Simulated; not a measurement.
Input:

GaSb (zinc blende, F-43m), a = 6.214 Å, b = 6.214 Å, c = 6.214 Å, α = 90.00°, β = 90.00°, γ = 90.00°; the cell used has 2 atoms.

This is the PBE-relaxed structure.

Problem. All from the unnamed program at the PBE level (PAW), unless another level is named. Estimate the electronic character.

Solution. no gap, with almost no states at the Fermi level (zero-gap or semimetallic).

Problem. Next, the formation energy from the elements (no fitted shifts)?

Solution. -0.17 eV/atom.

Problem. Next, the gap with spin–orbit coupling?

Solution. none (metallic).

The cell was relaxed with PBE under the symmetry of its start. The measured gap is 0.84 eV (E0, Γ; static lattice; as given in arXiv:2302.06325), which this level misses. The references are the lowest solids computed at this level, not always the standard phases. Scalar-relativistic: spin–orbit coupling is off unless named, which matters more the heavier the elements.

Potentials: the earlier of the program's two PAW sets.
